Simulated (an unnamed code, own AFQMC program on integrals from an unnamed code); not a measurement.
**N2H− (singlet): AFQMC on the coupled-cluster ladder, aug-cc-pVDZ**

How near does AFQMC come to the top of the ladder for N2H− (singlet)?

The runs use the unnamed code, Gaussian basis, and an in-house AFQMC program on its integrals; all values are calculated; aug-cc-pVDZ, frozen cores.

Plan: PBE (unrestricted); CCSD(T) on RHF; CCSDT(Q) on RHF; r2SCAN (unrestricted); CCSD(T) on RHF; PBE0 (unrestricted); B3LYP (unrestricted); CCSD(T) on RHF; wB97M-V (unrestricted); B2PLYP (unrestricted); Phaseless AFQMC, CISD trial on RHF; UHF; CCSD(T) on UHF; CCSDT(Q) on UHF; Phaseless AFQMC, CISD trial on UHF.

### 1 The system

The geometry is a PBE0/def2-TZVP stationary point (not a proven minimum) of the parent state, kept for this charge and spin.

3 atoms, charge -1, spin multiplicity 1.

Atoms are counted from 1 here; the program's logs count them from 0.

Bond lengths: N1–N2 1.165 Å, N1–H3 1.057 Å. Angles: N2–N1–H3 117.5°.

### 2 PBE (unrestricted)

Contents of in.yaml:

```yaml
crystal:
  periodic: [false, false, false]
  atoms:
    - {symbol: N, position_ang: [0.000000, -0.129220, 0.530635]}
    - {symbol: N, position_ang: [0.000000, 0.078417, -0.615382]}
    - {symbol: H, position_ang: [0.000000, 0.705987, 1.177680]}
basis:
  gaussian: {orbitals: aug-cc-pVDZ}
total_charge: -1
magnetization: {spin_polarized: true, initial_magnetization: 0}
hamiltonian: {xc: {name: PBE}}
output: {orbitals: {seedname: orbitals}}
```

Launch:

```sh
$ dft run in.yaml --threads 1 --pin off --events-out ev --progress --plain --max-ram 8192MiB --backend cpu
```

What it wrote:

```text
Functional definition: PBE
  name "PBE"
  cite "Perdew, Burke & Ernzerhof, Phys. Rev. Lett. 77, 3865 (1996) doi:10.1103/PhysRevLett.77.3865"
  parent pbe
  parameter kappa = 0.804
  parameter beta = 0.06672455060314922
  exchange = pbe_x(kappa = kappa, mu = beta*pi^2/3)
  correlation = pbe_c(beta = beta)
522 factors; their error is unknown
mean field evaluation 1: about -2986.5013 eV, gradient 2.1e1 eV
mean field evaluation 2: about -2975.2469 eV, gradient 5.5e1 eV
mean field evaluation 4: about -2989.4193 eV, gradient 1.6e1 eV
mean field evaluation 8: about -2986.9505 eV, gradient 1.9e1 eV
mean field evaluation 16: about -2991.0162 eV, gradient 1.2e-3 eV
mean field evaluation 32: about -2991.0824 eV, gradient 2.2e-5 eV
mean field evaluation 64: about -2990.7718 eV, gradient 2.6e0 eV
mean field evaluation 96: about -2990.0621 eV, gradient 1.0e0 eV
mean field evaluation 128: about -2990.6812 eV, gradient 1.6e0 eV
mean field -2991.08241182 eV, -109.9202512060 hartree, gradient 2.1e-5 eV, S^2 0.455135; 11 other end points of the search recorded, 0 dependent functions left out
reference -2991.08244357 eV, -109.9202523727 hartree; 8, 8 occupied and 47, 47 virtual orbitals, 522 factors
Total energy: -2991.08244357 eV, -109.9202523727 hartree
```

Wall time 6 s (1 thread of AMD EPYC 7R13 (Zen 3), shared host); peak memory 1.6 GiB.

From the report: ⟨S²⟩ of the determinant 0.455 (pure singlet: 0.00).

### 3 CCSD(T) on RHF

Edit in.yaml of step 2 so:

```diff
@@ -9,4 +9,3 @@
 total_charge: -1
-magnetization: {spin_polarized: true, initial_magnetization: 0}
-hamiltonian: {xc: {name: PBE}}
-output: {orbitals: {seedname: orbitals}}
+magnetization: {spin_polarized: false}
+correlation: {method: ccsd_t, electrons: outside_noble_gas, hamiltonian_folder: ham}
```

Launch:

```sh
$ dft run in.yaml --threads 1 --pin off --events-out ev --progress --plain --max-ram 24576MiB --backend cuda --devices 0, --max-vram 18GiB
```

What it wrote, cut to the lines that bear on the results:

```text
Functional definition: HF
  name "HF"
  cite "Fock, Z. Phys. 61, 126 (1930) doi:10.1007/BF01340294"
  parent pbe
[...]
545 factors; integrals over basis functions are off by at most 1.1e-3 eV
[...]
mean field -2976.29776277 eV, -109.3769253747 hartree, gradient 2.8e-6 eV, S^2 0.000000; 5 other end points of the search recorded, 0 dependent functions left out; unrestricted orbitals would lower it
determinant -2976.29776277 eV, -109.3769253747 hartree, with singles and doubles -2986.16887579 eV, -109.7396820873 hartree
determinant -2972.73585546 eV, -109.2460276953 hartree, with singles and doubles -2982.65473534 eV, -109.6105398076 hartree
2 core orbitals not correlated: weight in the atoms' cores, before any rotation towards them, 1.000 or more for the frozen orbitals, at most 0.000 for the correlated occupied ones
reference -2976.29776277 eV, -109.3769253747 hartree; 6, 6 occupied and 47, 47 virtual orbitals, 545 factors
second order -9.53409331 eV of doubles, -0.00000000 eV of singles
cycle   1  -9.84796467 eV  change   -1.8e-1 eV  update   4.2e-2
[...]
cycle  17  -9.91586707 eV  change   -8.5e-7 eV  update   1.1e-5
perturbative correction -0.57427853 eV, -0.0211043466 hartree
Total energy: -2986.78790837 eV, -109.7624311149 hartree
```

Run time: 6.5 s. Hardware: 1 × NVIDIA H100 80GB HBM3 with 1 thread of AMD EPYC 7R13 (Zen 3), shared host; peak host memory 1.6 GiB.

From the report: correlation -10.4901 eV; T1 0.123; largest double amplitude 0.16.

This run also writes the integrals to the folder ham.

### 4 CCSDT(Q) on RHF

Edit in.yaml of step 3 so:

```diff
@@ -10,2 +10,2 @@
 magnetization: {spin_polarized: false}
-correlation: {method: ccsd_t, electrons: outside_noble_gas, hamiltonian_folder: ham}
+correlation: {method: ccsdt_q, electrons: outside_noble_gas}
```

The command is unchanged.

What it wrote, cut to the lines that bear on the results:

```text
Functional definition: HF
  name "HF"
  cite "Fock, Z. Phys. 61, 126 (1930) doi:10.1007/BF01340294"
  parent pbe
[...]
928 factors; integrals over basis functions are off by at most 2.1e-7 eV
[...]
mean field -2976.29777932 eV, -109.3769259830 hartree, gradient 2.8e-6 eV, S^2 0.000000; 5 other end points of the search recorded, 0 dependent functions left out; unrestricted orbitals would lower it
determinant -2976.29777932 eV, -109.3769259830 hartree, with singles and doubles -2986.16889530 eV, -109.7396828044 hartree
determinant -2972.73587122 eV, -109.2460282744 hartree, with singles and doubles -2982.65475564 eV, -109.6105405539 hartree
2 core orbitals not correlated: weight in the atoms' cores, before any rotation towards them, 1.000 or more for the frozen orbitals, at most 0.000 for the correlated occupied ones
reference -2976.29777932 eV, -109.3769259830 hartree; 6, 6 occupied and 47, 47 virtual orbitals, 928 factors
second order -9.53410271 eV of doubles, -0.00000000 eV of singles
cycle   1  -9.44488359 eV  change    8.9e-2 eV  update   1.3e-1
[...]
cycle  31  -10.42579139 eV  change   -3.0e-7 eV  update   5.8e-7
perturbative correction -0.17306648 eV, -0.0063600759 hartree
Total energy: -2986.89663720 eV, -109.7664268257 hartree
```

It took 6 s on 1 × NVIDIA H100 80GB HBM3 with 1 thread of AMD EPYC 7R13 (Zen 3), shared host; peak host memory 1.6 GiB.

From the report: correlation -10.5989 eV; T1 0.166; largest double amplitude 0.40.

### 5 r2SCAN (unrestricted)

Edit in.yaml of step 4 so:

```diff
@@ -9,3 +9,3 @@
 total_charge: -1
-magnetization: {spin_polarized: false}
-correlation: {method: ccsdt_q, electrons: outside_noble_gas}
+magnetization: {spin_polarized: true, initial_magnetization: 0}
+hamiltonian: {xc: {name: r2SCAN}}
```

Launch:

```sh
$ dft run in.yaml --threads 1 --pin off --events-out ev --progress --plain --max-ram 8192MiB --backend cpu
```

What it wrote, cut to the lines that bear on the results:

```text
Functional definition: r2SCAN
  name "r2SCAN"
  cite "Furness, Kaplan, Ning, Perdew & Sun, J. Phys. Chem. Lett. 11, 8208 (2020) doi:10.1021/acs.jpclett.0c02405"
  cite "Furness, Kaplan, Ning, Perdew & Sun, J. Phys. Chem. Lett. 11, 9248 (2020) doi:10.1021/acs.jpclett.0c03077"
  parent r2scan
[...]
522 factors; their error is unknown
[...]
mean field -2992.61616599 eV, -109.9766156322 hartree, gradient 1.5e-5 eV, S^2 0.496378; 11 other end points of the search recorded, 0 dependent functions left out
reference -2992.61619469 eV, -109.9766166867 hartree; 8, 8 occupied and 47, 47 virtual orbitals, 522 factors
Total energy: -2992.61619469 eV, -109.9766166867 hartree
```

Wall time 10 s (1 thread of AMD EPYC 7R13 (Zen 3), shared host); peak memory 1.6 GiB.

From the report: ⟨S²⟩ of the determinant 0.496 (pure singlet: 0.00).

### 6 CCSD(T) on RHF

Edit in.yaml of step 5 so:

```diff
@@ -7,5 +7,5 @@
 basis:
-  gaussian: {orbitals: aug-cc-pVDZ}
+  gaussian: {orbitals: "def2-TZVPPD.json"}
 total_charge: -1
-magnetization: {spin_polarized: true, initial_magnetization: 0}
-hamiltonian: {xc: {name: r2SCAN}}
+magnetization: {spin_polarized: false}
+correlation: {method: ccsd_t, electrons: outside_noble_gas}
```

Launch:

```sh
$ dft run in.yaml --threads 1 --pin off --events-out ev --progress --plain --max-ram 24576MiB --backend cuda --devices 0, --max-vram 18GiB
```

What it wrote, cut to the lines that bear on the results:

```text
Functional definition: HF
  name "HF"
  cite "Fock, Z. Phys. 61, 126 (1930) doi:10.1007/BF01340294"
  parent pbe
[...]
567 factors; integrals over basis functions are off by at most 1.4e-3 eV
[...]
mean field -2976.88472263 eV, -109.3984957517 hartree, gradient 2.9e-6 eV, S^2 0.000000; 3 other end points of the search recorded, 0 dependent functions left out; unrestricted orbitals would lower it
determinant -2976.88472263 eV, -109.3984957517 hartree, with singles and doubles -2988.35473925 eV, -109.8200110877 hartree
determinant -2973.16439780 eV, -109.2617763359 hartree, with singles and doubles -2984.63871478 eV, -109.6834497074 hartree
2 core orbitals not correlated: weight in the atoms' cores, before any rotation towards them, 1.000 or more for the frozen orbitals, at most 0.000 for the correlated occupied ones
reference -2976.88472263 eV, -109.3984957517 hartree; 6, 6 occupied and 83, 83 virtual orbitals, 567 factors
second order -11.16888002 eV of doubles, -0.00000000 eV of singles
cycle   1  -11.36128982 eV  change   -7.7e-1 eV  update   3.0e-2
[...]
cycle  12  -11.39889241 eV  change    5.8e-6 eV  update   1.4e-5
perturbative correction -0.56750158 eV, -0.0208552983 hartree
Total energy: -2988.85111662 eV, -109.8382526197 hartree
```

Run time: 7.5 s. Hardware: 1 × NVIDIA H100 80GB HBM3 with 1 thread of AMD EPYC 7R13 (Zen 3), shared host; peak host memory 1.6 GiB.

From the report: correlation -11.9664 eV; T1 0.030; largest double amplitude 0.06.

### 7 PBE0 (unrestricted)

Contents of in.yaml:

```yaml
crystal:
  periodic: [false, false, false]
  atoms:
    - {symbol: N, position_ang: [0.000000, -0.129220, 0.530635]}
    - {symbol: N, position_ang: [0.000000, 0.078417, -0.615382]}
    - {symbol: H, position_ang: [0.000000, 0.705987, 1.177680]}
basis:
  gaussian: {orbitals: aug-cc-pVDZ}
total_charge: -1
magnetization: {spin_polarized: true, initial_magnetization: 0}
hamiltonian: {xc: {name: PBE0}}
output: {orbitals: {seedname: orbitals}}
```

Launch:

```sh
$ dft run in.yaml --threads 1 --pin off --events-out ev --progress --plain --max-ram 8192MiB --backend cpu
```

What it wrote, cut to the lines that bear on the results:

```text
Functional definition: PBE0
  name "PBE0"
  cite "Adamo & Barone, J. Chem. Phys. 110, 6158 (1999) doi:10.1063/1.478522"
  cite "Perdew, Burke & Ernzerhof, Phys. Rev. Lett. 77, 3865 (1996) doi:10.1103/PhysRevLett.77.3865"
  parent pbe
[...]
522 factors; their error is unknown
[...]
mean field -2990.77528046 eV, -109.9089643366 hartree, gradient 2.5e-5 eV, S^2 0.580866; 6 other end points of the search recorded, 0 dependent functions left out
reference -2990.77530476 eV, -109.9089652296 hartree; 8, 8 occupied and 47, 47 virtual orbitals, 522 factors
Total energy: -2990.77530476 eV, -109.9089652296 hartree
```

Run time: 4.1 s. Hardware: 1 thread of AMD EPYC 7R13 (Zen 3), shared host; peak memory 1.6 GiB.

From the report: ⟨S²⟩ of the determinant 0.581 (pure singlet: 0.00). The determinant is far from a pure spin state, so its energy mixes those of several spin states (harmless only where they are near-degenerate, as at dissociation).

### 8 B3LYP (unrestricted)

Edit in.yaml of step 7 so:

```diff
@@ -10,3 +10,2 @@
 magnetization: {spin_polarized: true, initial_magnetization: 0}
-hamiltonian: {xc: {name: PBE0}}
-output: {orbitals: {seedname: orbitals}}
+hamiltonian: {xc: {name: B3LYP}}
```

The command is unchanged.

What it wrote, cut to the lines that bear on the results:

```text
Functional definition: B3LYP
  name "B3LYP"
  cite "Stephens, Devlin, Chabalowski & Frisch, J. Phys. Chem. 98, 11623 (1994) doi:10.1021/j100096a001"
  cite "Becke, Phys. Rev. A 38, 3098 (1988) doi:10.1103/PhysRevA.38.3098"
  cite "Lee, Yang & Parr, Phys. Rev. B 37, 785 (1988) doi:10.1103/PhysRevB.37.785"
  cite "Vosko, Wilk & Nusair, Can. J. Phys. 58, 1200 (1980) doi:10.1139/p80-159"
[...]
522 factors; their error is unknown
[...]
mean field -2994.32504876 eV, -110.0394159157 hartree, gradient 1.4e-5 eV, S^2 0.447372; 6 other end points of the search recorded, 0 dependent functions left out
reference -2994.32520885 eV, -110.0394217989 hartree; 8, 8 occupied and 47, 47 virtual orbitals, 522 factors
Total energy: -2994.32520885 eV, -110.0394217989 hartree
```

It took 3.4 s on 1 thread of AMD EPYC 7R13 (Zen 3), shared host; peak memory 1.6 GiB.

From the report: ⟨S²⟩ of the determinant 0.447 (pure singlet: 0.00).

### 9 CCSD(T) on RHF

Edit in.yaml of step 8 so:

```diff
@@ -7,5 +7,5 @@
 basis:
-  gaussian: {orbitals: aug-cc-pVDZ}
+  gaussian: {orbitals: "def2-QZVPPD.json"}
 total_charge: -1
-magnetization: {spin_polarized: true, initial_magnetization: 0}
-hamiltonian: {xc: {name: B3LYP}}
+magnetization: {spin_polarized: false}
+correlation: {method: ccsd_t, electrons: outside_noble_gas}
```

Launch:

```sh
$ dft run in.yaml --threads 1 --pin off --events-out ev --progress --plain --max-ram 24576MiB --backend cuda --devices 0, --max-vram 18GiB
```

What it wrote, cut to the lines that bear on the results:

```text
Functional definition: HF
  name "HF"
  cite "Fock, Z. Phys. 61, 126 (1930) doi:10.1007/BF01340294"
  parent pbe
[...]
944 factors; integrals over basis functions are off by at most 1.1e-3 eV
[...]
mean field -2977.06438109 eV, -109.4050980784 hartree, gradient 2.2e-6 eV, S^2 0.000000; 1 other end points of the search recorded, 0 dependent functions left out; unrestricted orbitals would lower it
2 core orbitals not correlated: weight in the atoms' cores, before any rotation towards them, 1.000 or more for the frozen orbitals, at most 0.000 for the correlated occupied ones
reference -2977.06438109 eV, -109.4050980784 hartree; 6, 6 occupied and 151, 151 virtual orbitals, 944 factors
second order -11.94728861 eV of doubles, -0.00000000 eV of singles
cycle   1  -11.59916595 eV  change    3.5e-1 eV  update   9.4e-2
[...]
cycle  15  -12.03687919 eV  change    7.7e-7 eV  update   1.1e-5
perturbative correction -0.62291203 eV, -0.0228915949 hartree
Total energy: -2989.72417232 eV, -109.8703368248 hartree
```

It took 9.5 s on 1 × NVIDIA H100 80GB HBM3 with 1 thread of AMD EPYC 7R13 (Zen 3), shared host; peak host memory 1.6 GiB.

From the report: correlation -12.6598 eV; T1 0.030; largest double amplitude 0.06.

### 10 wB97M-V (unrestricted)

Contents of in.yaml:

```yaml
crystal:
  periodic: [false, false, false]
  atoms:
    - {symbol: N, position_ang: [0.000000, -0.129220, 0.530635]}
    - {symbol: N, position_ang: [0.000000, 0.078417, -0.615382]}
    - {symbol: H, position_ang: [0.000000, 0.705987, 1.177680]}
basis:
  gaussian: {orbitals: aug-cc-pVDZ}
total_charge: -1
magnetization: {spin_polarized: true, initial_magnetization: 0}
hamiltonian: {xc: {name: wB97M-V}}
output: {orbitals: {seedname: orbitals}}
```

Launch:

```sh
$ dft run in.yaml --threads 1 --pin off --events-out ev --progress --plain --max-ram 8192MiB --backend cpu
```

What it wrote, cut to the lines that bear on the results:

```text
Functional definition: wB97M-V
  name "wB97M-V"
  cite "Mardirossian & Head-Gordon, J. Chem. Phys. 144, 214110 (2016) doi:10.1063/1.4952647"
  cite "Becke, J. Chem. Phys. 107, 8554 (1997) doi:10.1063/1.475007"
  cite "Vydrov & Van Voorhis, J. Chem. Phys. 133, 244103 (2010) doi:10.1063/1.3521275"
  # Of w^i u^j: cxij and so on, Table III.
[...]
  gx(w, u) = 1 - cx + cx01*u + cx10*w
  gss(w, u) = css00 + css04*u^4 + css10*w + css20*w^2 + css43*w^4*u^3
  gos(w, u) = cos00 + cos10*w + (cos20 + cos21*u)*w^2 + (cos60 + cos61*u)*w^6
[...]
      + integral(e_c_pw_mod_opposite_spin*gos(b97_w_opposite, b97_u_opposite)) + vv10(b, c)
522 factors; their error is unknown
204 factors; integrals over basis functions are off by at most 6.5e-6 eV
[...]
mean field -2993.13923395 eV, -109.9958380250 hartree, gradient 7.0e-6 eV, S^2 0.316626; 10 other end points of the search recorded, 0 dependent functions left out
reference -2993.13926487 eV, -109.9958391612 hartree; 8, 8 occupied and 47, 47 virtual orbitals, 522 factors
Total energy: -2993.13926487 eV, -109.9958391612 hartree
```

Run time: 10 s. Hardware: 1 thread of AMD EPYC 7R13 (Zen 3), shared host; peak memory 1.6 GiB.

From the report: ⟨S²⟩ of the determinant 0.317 (pure singlet: 0.00).

### 11 B2PLYP (unrestricted)

Edit in.yaml of step 10 so:

```diff
@@ -10,3 +10,3 @@
 magnetization: {spin_polarized: true, initial_magnetization: 0}
-hamiltonian: {xc: {name: wB97M-V}}
-output: {orbitals: {seedname: orbitals}}
+hamiltonian: {xc: {name: B2PLYP}}
+correlation: {electrons: outside_noble_gas}
```

Same command.

What it wrote, cut to the lines that bear on the results:

```text
Functional definition: B2PLYP
  name "B2PLYP"
  cite "Grimme, J. Chem. Phys. 124, 034108 (2006) doi:10.1063/1.2148954"
  cite "Becke, Phys. Rev. A 38, 3098 (1988) doi:10.1103/PhysRevA.38.3098"
  cite "Lee, Yang & Parr, Phys. Rev. B 37, 785 (1988) doi:10.1103/PhysRevB.37.785"
[...]
545 factors; integrals over basis functions are off by at most 1.1e-3 eV
[...]
mean field -2988.32753340 eV, -109.8190112914 hartree, gradient 2.7e-6 eV, S^2 0.890636; 9 other end points of the search recorded, 0 dependent functions left out
2 core orbitals not correlated: weight in the atoms' cores, before any rotation towards them, 1.000 or more for the frozen orbitals, at most 0.000 for the correlated occupied ones
reference -2988.32764067 eV, -109.8190152334 hartree; 6, 6 occupied and 47, 47 virtual orbitals, 545 factors
second order -11.15464533 eV of doubles, -0.00000000 eV of singles
Total energy: -2991.33939491 eV, -109.9296951602 hartree
```

It took 4.5 s on 1 thread of AMD EPYC 7R13 (Zen 3), shared host; peak memory 1.6 GiB.

From the report: ⟨S²⟩ of the determinant 0.891 (pure singlet: 0.00). The determinant is far from a pure spin state, so its energy mixes those of several spin states (harmless only where they are near-degenerate, as at dissociation).

### 12 Phaseless AFQMC, CISD trial on RHF

It reads the integrals that the CCSD(T) run on this determinant wrote.

Launch:

```sh
$ afqmc ham --method phaseless --trial cisd --walkers 4000 --populations 20 --least-time 60 --time-step 0.005 --steps-per-block 50 --equilibration-blocks 28 --max-blocks 4000 --target-error 0.00021 --factor-cut 1e-05 --seed 7217 --release-times 0.24,0.51,0.99,1.62,2.4 --release-step 0.03 --release-every 3 --taylor-order 6
```

What it wrote:

```text
orbitals 53  electrons 6 6  factors 428 of 545
reference energy -109.37692537 Eh
CCSD correlation -0.36440154 Eh in 20 cycles, weight of the determinant in the CISD state 0.6474
energy of the start -109.741326 Eh
 block  time / (1/Eh)  mean weight  energy / Eh
     1     0.250  1.0001  -109.736978
     2     0.500  0.9999  -109.742822
     3     0.750  1.0002  -109.748045
     4     1.000  1.0004  -109.751062
     5     1.250  1.0002  -109.753070
     6     1.500  1.0001  -109.754521
     7     1.750  0.9997  -109.756008
     8     2.000  0.9999  -109.756169
     9     2.250  1.0003  -109.757777
    10     2.500  1.0000  -109.758013
    13     3.250  0.9997  -109.758357
    17     4.250  1.0002  -109.760058
    21     5.250  0.9996  -109.761015
    25     6.250  1.0000  -109.759786
    29     7.250  0.9999  -109.760764
    33     8.250  0.9999  -109.759550
    37     9.250  1.0000  -109.762681
    41    10.250  1.0001  -109.763129
    45    11.250  1.0002  -109.760544
    49    12.250  1.0005  -109.760621
    53    13.250  0.9999  -109.761919
    57    14.250  1.0001  -109.762164
    61    15.250  0.9998  -109.758179
    65    16.250  1.0000  -109.759700
    69    17.250  0.9991  -109.763255
    73    18.250  1.0000  -109.763018
    77    19.250  1.0000  -109.764861
    81    20.250  1.0000  -109.761817
    85    21.250  0.9999  -109.761721
    89    22.250  1.0004  -109.762890
    93    23.250  0.9993  -109.762219
    97    24.250  1.0001  -109.763352
   101    25.250  0.9996  -109.760466
   105    26.250  0.9998  -109.763344
   109    27.250  0.9997  -109.762577
   113    28.250  1.0004  -109.759386
   117    29.250  0.9998  -109.759968
   121    30.250  1.0001  -109.760017
   125    31.250  1.0000  -109.762956
   129    32.250  1.0000  -109.766023
   133    33.250  1.0002  -109.761142
   137    34.250  1.0003  -109.763126
   141    35.250  0.9998  -109.762050
   145    36.250  1.0001  -109.763744
   149    37.250  1.0002  -109.762123
   153    38.250  0.9998  -109.760440
   157    39.250  1.0003  -109.762685
   161    40.250  1.0002  -109.763397
   165    41.250  1.0002  -109.764046
   169    42.250  1.0001  -109.762943
   173    43.250  1.0004  -109.762346
   177    44.250  1.0001  -109.763512
   181    45.250  0.9999  -109.760608
   185    46.250  1.0001  -109.761373
   189    47.250  1.0000  -109.761948
   193    48.250  1.0004  -109.764675
error from the spread of 20 populations
released: time / (1/Eh)  energy / Eh  error  mean overlap
  0.24  -109.762239  0.000283  0.9980
  0.51  -109.761833  0.000385  0.9958
  0.99  -109.762090  0.000317  0.9906
  1.62  -109.761424  0.000335  0.9886
  2.40  -109.761731  0.000467  0.9830
energy -109.762232 +/- 0.000288 Eh
```

Energy -2986.7825 ± 0.0078 eV. Caveats: constraint bias not in the error.

[end of part 1 of 2]
